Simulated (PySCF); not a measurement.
# diiminomethane (CH₂N₂): NMR shifts and electronic excitations at several levels of theory

Aim: compute the NMR shifts and electronic excitations of diiminomethane (CH₂N₂) (`N=C=N`) at several levels, and see how far they spread and what each costs.

Computed with PySCF 2.14.0, with density-fitted response routines of our own, on a single molecule in the gas phase. Atoms are numbered from 0 throughout.

**What was measured.**

From NIST CCCBDB Release 22 (SRD 101), experimental dipoles, for the gas: dipole moment 1.9 D.

The results are compared with them further down.

### Step 1. Starting geometry

5 atoms, charge 0, multiplicity 1; geometry from: GFN2-xTB. The atoms were then displaced at random by about 0.01 Å, so the start is not that level's minimum.

Bonds of the start (Å): N0–C1 1.19, C1–N2 1.19, N0–H3 1.00, N2–H4 1.01.

### Step 2. Optimising the geometry at PBE0-D3(BJ)/def2-TZVP

Job settings and geometry (Å):

```
{"job": {"xc": "PBE0", "basis": "def2-TZVP", "d3": "d3bj", "grid": 2, "shake": 0.01, "kind": "geom"}, "charge": 0, "multiplicity": 1}
N     -1.115460    -0.441750    -0.000140
C      0.005170    -0.055060     0.007890
N      1.191380     0.008880    -0.055730
H     -1.891330     0.018190    -0.442600
H      1.843810     0.435780     0.581550
```

Command:

```console
$ OMP_NUM_THREADS=1 python probes_run.py task.json out
```

This one command runs all jobs of the session in turn.

Log:

```text
step   0  E = -148.66900486  max force = 0.060421
step   1  E = -148.67460031  max force = 0.003330
step   2  E = -148.67465471  max force = 0.001269
step   3  E = -148.67466396  max force = 0.000771
step   4  E = -148.67466594  max force = 0.000154
optimisation converged
```

It took 10 s on 1 thread of Arm Neoverse V2, shared host; peak memory 0.41 GiB.

Step by step:

```tsv
step	energy from step 0 (eV)	largest force component (eV/Å)
0	0.0000	3.1070
1	-0.1523	0.1712
2	-0.1537	0.0653
3	-0.1540	0.0396
4	-0.1540	0.0079
```

Distances of close pairs at the start and the end, largest changes first:

```tsv
bond	before (Å)	after (Å)	change (Å)
N0–C1	1.185	1.217	+0.031
C1–N2	1.190	1.217	+0.027
N0–H3	1.005	1.010	+0.005
N2–H4	1.007	1.010	+0.003
```

The next job starts from the end point, and lists it.

```tsv
at the end point	value
point group (found at 0.08 Å tolerance)	C2
rotational constants (GHz, main isotopes)	378.2, 10.481, 10.480
dipole moment (D)	2.08
```

### Step 3. Nuclear shieldings: PBE0/pcSseg-2

Job settings and geometry (Å):

```
{"job": {"kind": "nmr", "xc": "PBE0", "basis": "pcSseg-2"}, "charge": 0, "multiplicity": 1}
N     -1.127536    -0.505563     0.000607
C      0.038621    -0.158478    -0.016878
N      1.242246     0.010815    -0.075482
H     -1.823704     0.065235    -0.457293
H      1.703515     0.554734     0.639992
```

Method: GIAO PBE0/pcSseg-2 NMR shielding, non-relativistic, gas phase.

Log:

```text
coarse grid: 4456 points
cycle   1  E = -148.6291173757  dE =  4.622e-01  |g| = 4.370e-01  |ddm| = 1.578e+00
cycle   2  E = -148.5862759986  dE =  4.284e-02  |g| = 6.477e-01  |ddm| = 5.171e-01
cycle   3  E = -148.6690385987  dE = -8.276e-02  |g| = 5.715e-02  |ddm| = 3.114e-01
cycle   4  E = -148.6697700518  dE = -7.315e-04  |g| = 1.623e-02  |ddm| = 4.749e-02
cycle   5  E = -148.6698307158  dE = -6.066e-05  |g| = 2.114e-03  |ddm| = 1.244e-02
cycle   6  E = -148.6698316309  dE = -9.151e-07  |g| = 3.469e-04  |ddm| = 1.411e-03
final grid: 43936 points
cycle   7  E = -148.6737338079  dE = -2.674e-05  |g| = 4.455e-03  |ddm| = 1.814e-02
cycle   8  E = -148.6737335863  dE =  2.216e-07  |g| = 4.731e-03  |ddm| = 5.790e-03
cycle   9  E = -148.6737380601  dE = -4.474e-06  |g| = 6.864e-04  |ddm| = 2.871e-03
cycle  10  E = -148.6737381533  dE = -9.325e-08  |g| = 2.164e-04  |ddm| = 4.638e-04
cycle  11  E = -148.6737381616  dE = -8.240e-09  |g| = 8.572e-05  |ddm| = 1.261e-04
cycle  12  E = -148.6737381630  dE = -1.463e-09  |g| = 2.817e-05  |ddm| = 5.348e-05
cycle  13  E = -148.6737381632  dE = -1.792e-10  |g| = 2.912e-06  |ddm| = 1.526e-05
converged SCF energy = -148.6737381632

GIAO shielding tensors (ppm)
atom      isotropic    diamagn.    paramagn.     s11        s22        s33       span
  0 N      185.125     321.014    -135.889     59.914    201.970    293.492    233.579
  1 C       29.730     264.999    -235.270    -74.411    -73.696    237.296    311.707
  2 N      185.117     321.000    -135.883     59.902    201.959    293.491    233.588
  3 H       27.662      30.755      -3.093     22.850     23.386     36.751     13.901
  4 H       27.658      30.695      -3.037     22.849     23.383     36.743     13.894
```

Run time: 4.5 s. Hardware: 1 thread of Arm Neoverse V2, shared host; peak memory 0.45 GiB.

The references, computed at this level on geometries of the same kind, shield at (ppm): ¹H TMS 31.52, ¹³C TMS 186.0, ¹⁵N NH3 263.8. Their shielding less the atom's gives the shift. The references are single molecules in the gas phase, so shifts against H2O, NH3, PH3, H3PO4 or CFCl3 are not on the usual liquid scales and can be off by tens of ppm. Atoms listed in one row are averaged.

```tsv
atoms	environment	σ (ppm)	δ (ppm)
C1	central carbon of a heterocumulene	29.7	156.3
H3, H4	hydrogen on a heterocumulene nitrogen	27.66	3.86
N0, N2	heterocumulene nitrogen	185.1	78.7
```

Charges from the same density, by scheme (e):

```tsv
atoms	Mulliken	IAO	Hirshfeld	ESP fit
N0, N2	-0.30	-0.49	-0.24	-0.61
C1	0.27	0.37	0.18	0.53
```

Mayer bond orders: N0–C1 2.04, C1–N2 2.03.

### Step 4. TDDFT and polarisability: PBE0/aug-cc-pVTZ

Job settings and geometry (Å):

```
{"job": {"kind": "uv", "xc": "PBE0", "basis": "aug-cc-pVTZ", "ip": false, "dynamic": true}, "charge": 0, "multiplicity": 1}
N     -1.127536    -0.505563     0.000607
C      0.038621    -0.158478    -0.016878
N      1.242246     0.010815    -0.075482
H     -1.823704     0.065235    -0.457293
H      1.703515     0.554734     0.639992
```

Level: TDDFT PBE0/aug-cc-pVTZ, vertical, gas phase, core orbitals frozen in the response.

Log:

```text
coarse grid: 4456 points
cycle   1  E = -148.6342625126  dE =  4.646e-01  |g| = 4.305e-01  |ddm| = 4.628e+00
cycle   2  E = -148.5905903610  dE =  4.367e-02  |g| = 6.503e-01  |ddm| = 1.217e+00
cycle   3  E = -148.6734755460  dE = -8.289e-02  |g| = 5.371e-02  |ddm| = 7.262e-01
cycle   4  E = -148.6741071746  dE = -6.316e-04  |g| = 1.837e-02  |ddm| = 9.900e-02
cycle   5  E = -148.6741848988  dE = -7.772e-05  |g| = 1.964e-03  |ddm| = 2.575e-02
cycle   6  E = -148.6741857593  dE = -8.605e-07  |g| = 4.456e-04  |ddm| = 2.979e-03
final grid: 43936 points
cycle   7  E = -148.6717480256  dE = -2.036e-05  |g| = 4.765e-03  |ddm| = 1.046e-01
cycle   8  E = -148.6717473627  dE =  6.628e-07  |g| = 5.141e-03  |ddm| = 1.366e-02
cycle   9  E = -148.6717524274  dE = -5.065e-06  |g| = 9.826e-04  |ddm| = 6.973e-03
cycle  10  E = -148.6717526208  dE = -1.934e-07  |g| = 2.875e-04  |ddm| = 1.393e-03
cycle  11  E = -148.6717526345  dE = -1.365e-08  |g| = 1.513e-04  |ddm| = 4.406e-04
cycle  12  E = -148.6717526394  dE = -4.904e-09  |g| = 1.650e-05  |ddm| = 1.808e-04
cycle  13  E = -148.6717526395  dE = -6.384e-11  |g| = 3.103e-06  |ddm| = 2.201e-05
converged SCF energy = -148.6717526395

Static polarisability (au): isotropic 29.103, principal 20.794 20.880 45.636

Singlet excitations
state   eV       nm        f      main configurations
  1   6.7376    184.0   0.00143   H-1->L+2 0.42, H->L+1 0.28, H->L+3 0.20
  2   6.8363    181.4   0.00013   H->L 0.97
  3   6.8446    181.1   0.00000   H-1->L 0.92
  4   7.0150    176.7   0.00158   H->L+2 0.46, H-1->L+1 0.34, H-1->L+3 0.18
  5   7.0339    176.3   0.00037   H-1->L+2 0.51, H->L+1 0.31, H->L+3 0.15
  6   7.7314    160.4   0.06591   H-1->L+1 0.59, H-1->L+3 0.25, H->L+2 0.11
  7   7.8243    158.5   0.02560   H->L+3 0.57, H->L+1 0.38
  8   8.4137    147.4   0.26483   H->L+5 0.32, H-1->L+3 0.28, H-1->L+4 0.21
  9   8.6230    143.8   0.00588   H->L+4 0.84, H-1->L+5 0.11
 10   8.6362    143.6   0.00611   H-1->L+4 0.53, H->L+5 0.43

Triplet excitations (Tamm-Dancoff, eV): 5.8199 6.0983 6.1711 6.6056
```

Run time: 7.6 s. Hardware: 1 thread of Arm Neoverse V2, shared host; peak memory 0.58 GiB.

Frontier orbitals and where they lie:

```tsv
orbital	eV	atoms
HOMO−3	-11.90	C1 36 %, N0 28 %, N2 28 %
HOMO−2	-11.68	C1 34 %, N2 29 %, N0 29 %
HOMO−1	-8.36	N2 37 %, N0 37 %, C1 16 %
HOMO	-8.34	N0 37 %, N2 37 %, C1 16 %
LUMO	-0.29	H4 39 %, H3 39 %, C1 11 %
LUMO+1	0.21	H3 28 %, H4 28 %, C1 18 %
LUMO+2	0.53	C1 35 %, N0 25 %, N2 25 %
```

With each of the 10 states as a Gaussian band of 0.4 eV half-width at 1/e, the curve within the window shown has maxima at 148 nm (ε 11,000) L/(mol cm). Beyond the last state computed it falls off for lack of states. The curve at chosen wavelengths:

(nm, ε (L/mol/cm)): (139, 2217), (142, 5808), (144, 8626), (147, 11233), (149, 11078), (152, 8831), (154, 7124), (157, 5392), (159, 4713), (162, 3814), (164, 3113), (167, 2005), (169, 1368), (172, 701), (174, 442), (177, 244), (179, 185), (182, 140), (184, 120), (187, 92), (189, 75), (192, 51), (194, 37), (197, 22), (199, 15), (202, 7)

Ground-state properties from the same run:

```tsv
property	computed	measured
dipole moment (D)	1.96	1.90
polarisability (Å³)	4.31	–
HOMO–LUMO gap (eV)	8.05	–
−ε(HOMO) (eV)	8.34	–
C6 with itself (au)	342	–
```

Measured: gas; NIST CCCBDB Release 22 (SRD 101), experimental dipoles.

### Step 5. TDDFT and polarisability: CAM-B3LYP/aug-cc-pVTZ

Job settings and geometry (Å):

```
{"job": {"kind": "uv", "xc": "CAM-B3LYP", "basis": "aug-cc-pVTZ", "ip": false, "dynamic": false}, "charge": 0, "multiplicity": 1}
N     -1.127536    -0.505563     0.000607
C      0.038621    -0.158478    -0.016878
N      1.242246     0.010815    -0.075482
H     -1.823704     0.065235    -0.457293
H      1.703515     0.554734     0.639992
```

Level: TDDFT CAM-B3LYP/aug-cc-pVTZ, vertical, gas phase, core orbitals frozen in the response.

Log:

```text
coarse grid: 4456 points
cycle   1  E = -148.7270009770  dE =  4.777e-01  |g| = 4.627e-01  |ddm| = 4.721e+00
cycle   2  E = -148.7099234179  dE =  1.708e-02  |g| = 5.875e-01  |ddm| = 1.189e+00
cycle   3  E = -148.7739101379  dE = -6.399e-02  |g| = 3.347e-02  |ddm| = 6.704e-01
cycle   4  E = -148.7741708845  dE = -2.607e-04  |g| = 1.431e-02  |ddm| = 6.603e-02
cycle   5  E = -148.7742261771  dE = -5.529e-05  |g| = 3.594e-03  |ddm| = 2.489e-02
cycle   6  E = -148.7742320739  dE = -5.897e-06  |g| = 9.908e-04  |ddm| = 7.883e-03
final grid: 43936 points
cycle   7  E = -148.7763649494  dE = -1.315e-05  |g| = 2.530e-03  |ddm| = 8.203e-02
cycle   8  E = -148.7763653540  dE = -4.046e-07  |g| = 2.186e-03  |ddm| = 7.469e-03
cycle   9  E = -148.7763662346  dE = -8.806e-07  |g| = 3.520e-04  |ddm| = 3.085e-03
cycle  10  E = -148.7763662588  dE = -2.417e-08  |g| = 1.322e-04  |ddm| = 5.754e-04
cycle  11  E = -148.7763662644  dE = -5.589e-09  |g| = 4.242e-05  |ddm| = 2.472e-04
cycle  12  E = -148.7763662649  dE = -5.598e-10  |g| = 3.007e-05  |ddm| = 9.266e-05
converged SCF energy = -148.7763662649

Static polarisability (au): isotropic 29.306, principal 20.911 21.004 46.001

Singlet excitations
state   eV       nm        f      main configurations
  1   6.6601    186.2   0.00099   H-1->L+2 0.31, H->L+5 0.27, H-1->L+4 0.14
  2   6.8406    181.2   0.00028   H-1->L 0.82
  3   6.8480    181.1   0.00084   H->L 0.75, H->L+2 0.09
  4   6.9574    178.2   0.00229   H-1->L+5 0.24, H->L+2 0.23, H->L+6 0.12
  5   6.9846    177.5   0.00008   H->L+5 0.27, H-1->L+2 0.24, H->L+1 0.12
  6   7.8277    158.4   0.07398   H-1->L+1 0.77, H->L+2 0.08
  7   7.9325    156.3   0.03104   H->L+1 0.70, H->L+5 0.11
  8   8.4240    147.2   0.28911   H-1->L+3 0.43, H->L+2 0.40
  9   8.6644    143.1   0.00647   H->L+3 0.35, H-1->L+4 0.25, H-1->L+2 0.17
 10   8.6732    143.0   0.01220   H-1->L+3 0.42, H->L+4 0.21, H-1->L+5 0.16

Triplet excitations (Tamm-Dancoff, eV): 5.8313 6.0900 6.1686 6.5555
```

Wall time 8.1 s (1 thread of Arm Neoverse V2, shared host); peak memory 0.6 GiB.

Key values: HOMO -9.73 eV, LUMO 0.06 eV; lowest singlet 6.66 eV.

### Step 6. Ultraviolet spectrum: wB97X-D/aug-cc-pVTZ

Job settings and geometry (Å):

```
{"job": {"kind": "uv", "xc": "wB97X-D", "basis": "aug-cc-pVTZ", "ip": true, "dynamic": false}, "charge": 0, "multiplicity": 1}
N     -1.127536    -0.505563     0.000607
C      0.038621    -0.158478    -0.016878
N      1.242246     0.010815    -0.075482
H     -1.823704     0.065235    -0.457293
H      1.703515     0.554734     0.639992
```

Method: TDDFT wB97X-D/aug-cc-pVTZ, vertical, gas phase, core orbitals frozen in the response.

Log:

```text
coarse grid: 4456 points
cycle   1  E = -148.7390031660  dE =  4.788e-01  |g| = 4.698e-01  |ddm| = 4.623e+00
cycle   2  E = -148.7371318121  dE =  1.871e-03  |g| = 5.347e-01  |ddm| = 1.180e+00
cycle   3  E = -148.7895493495  dE = -5.242e-02  |g| = 3.213e-02  |ddm| = 6.122e-01
cycle   4  E = -148.7898239707  dE = -2.746e-04  |g| = 1.382e-02  |ddm| = 7.181e-02
cycle   5  E = -148.7898835809  dE = -5.961e-05  |g| = 3.680e-03  |ddm| = 2.623e-02
cycle   6  E = -148.7898909729  dE = -7.392e-06  |g| = 1.158e-03  |ddm| = 1.002e-02
final grid: 43936 points
cycle   7  E = -148.7888634987  dE = -7.986e-05  |g| = 6.781e-03  |ddm| = 1.355e-01
cycle   8  E = -148.7888639749  dE = -4.762e-07  |g| = 6.744e-03  |ddm| = 1.874e-02
cycle   9  E = -148.7888720837  dE = -8.109e-06  |g| = 8.456e-04  |ddm| = 8.556e-03
cycle  10  E = -148.7888722435  dE = -1.598e-07  |g| = 3.552e-04  |ddm| = 1.601e-03
cycle  11  E = -148.7888722773  dE = -3.381e-08  |g| = 1.859e-04  |ddm| = 7.894e-04
cycle  12  E = -148.7888722862  dE = -8.920e-09  |g| = 4.622e-05  |ddm| = 2.939e-04
cycle  13  E = -148.7888722877  dE = -1.422e-09  |g| = 1.060e-05  |ddm| = 1.834e-04
cycle  14  E = -148.7888722877  dE = -8.927e-11  |g| = 2.611e-06  |ddm| = 4.684e-05
converged SCF energy = -148.7888722877

Static polarisability (au): isotropic 29.310, principal 20.987 21.086 45.859

Singlet excitations
state   eV       nm        f      main configurations
  1   6.7333    184.1   0.00082   H->L+5 0.33, H-1->L+2 0.22, H-1->L+4 0.21
  2   6.9950    177.2   0.00306   H->L 0.24, H->L+2 0.23, H-1->L+5 0.23
  3   7.0103    176.9   0.00031   H-1->L 0.56, H-1->L+4 0.11, H->L+5 0.10
  4   7.0638    175.5   0.00071   H->L 0.54, H->L+6 0.22, H-1->L+5 0.12
  5   7.0655    175.5   0.00000   H->L+5 0.27, H-1->L 0.23, H-1->L+6 0.19
  6   7.9529    155.9   0.07341   H-1->L+1 0.76
  7   8.0431    154.1   0.02906   H->L+1 0.73, H->L+7 0.08
  8   8.4693    146.4   0.26521   H->L+2 0.46, H-1->L+3 0.36
  9   8.7003    142.5   0.00619   H->L+3 0.32, H-1->L+2 0.31, H-1->L+4 0.22
 10   8.7101    142.3   0.01578   H-1->L+3 0.51, H->L+2 0.18, H->L+4 0.14

Triplet excitations (Tamm-Dancoff, eV): 5.9470 6.2118 6.2896 6.6361
Vertical ionisation energy (delta-SCF) = 10.9056 eV
```

Run time: 31 s. Hardware: 1 thread of Arm Neoverse V2, shared host; peak memory 0.6 GiB.

Key values: HOMO -10.19 eV, LUMO 0.71 eV; lowest singlet 6.73 eV.

### Step 7. Side by side: electronic excitations

Excitations and ground-state properties, with basis size and wall time:

```tsv
run	lowest singlet (eV)	brightest (eV)	f	gap (eV)	α (Å³)	μ (D)	functions	time
PBE0/aug-cc-pVTZ	6.74	8.41	0.265	8.05	4.31	1.96	184	7.6 s
CAM-B3LYP/aug-cc-pVTZ	6.66	8.42	0.289	9.78	4.34	2.00	184	8.1 s
wB97X-D/aug-cc-pVTZ	6.73	8.47	0.265	10.90	4.34	1.98	184	31 s
```

Measured dipole: 1.90 D (gas; NIST CCCBDB Release 22 (SRD 101), experimental dipoles).

### Step 8. Outcome

| quantity | value |
| --- | --- |
| point group | C2 |
| rotational constants (main isotopes) | 378.20, 10.48, 10.48 GHz |
| ¹³C shifts against TMS (PBE0/pcSseg-2) | 156.3 ppm |
| ¹H shifts against TMS (PBE0/pcSseg-2, means over atoms taken as alike) | 3.86 ppm |
| ¹⁵N shifts against NH3 (PBE0/pcSseg-2, means over atoms taken as alike) | 78.7 ppm |
| lowest singlet (PBE0/aug-cc-pVTZ) | 6.74 eV (184 nm), f = 0.001 |
| brightest single state of those computed | state 8, 8.41 eV, f = 0.265 |
| lowest triplet | 5.82 eV |
| range of the lowest singlet | 6.66 to 6.74 eV |

What this shows: Single values in the summary come from the first run of each kind that ended normally (PBE0/pcSseg-2; PBE0/aug-cc-pVTZ), which need not be the best level. Relaxing lowered the energy by 0.154 eV in 4 steps; the close pair that moved most is N0–C1, from 1.185 to 1.217 Å. No frequency check was run at this level, so the end point may be a saddle. At PBE0/pcSseg-2: The widest tensor belongs to C1: span 312 ppm, with a paramagnetic part of -235 ppm. The first singlet state (HOMO−1→LUMO+2 0.42, HOMO→LUMO+1 0.28) lies at 6.74 eV and is weak; of the 10 states computed, the strongest absorption comes from state 8 at 8.41 eV. The lowest triplet lies 0.92 eV below the lowest singlet (triplets in Tamm-Dancoff, singlets in full TDDFT). States above −ε(HOMO) lie where TDDFT describes them poorly and they hang on the basis; the brightest is among them. The dipole moment, 1.96 D, compares with 1.90 D measured. The lowest singlet runs from 6.66 eV (CAM-B3LYP/aug-cc-pVTZ) to 6.74 eV (PBE0/aug-cc-pVTZ), while the orbital gap spans 8.05 to 10.90 eV: the excitation energy moves far less from run to run than the orbital gap does. The lowest state need not be the same one in every run. For the measured dipole, PBE0/aug-cc-pVTZ misses least (0.06 D, 7.6 s) and CAM-B3LYP/aug-cc-pVTZ most (0.10 D, 8.1 s). One molecule ranks no method: errors cancel, and vibration and temperature are missing from all runs.
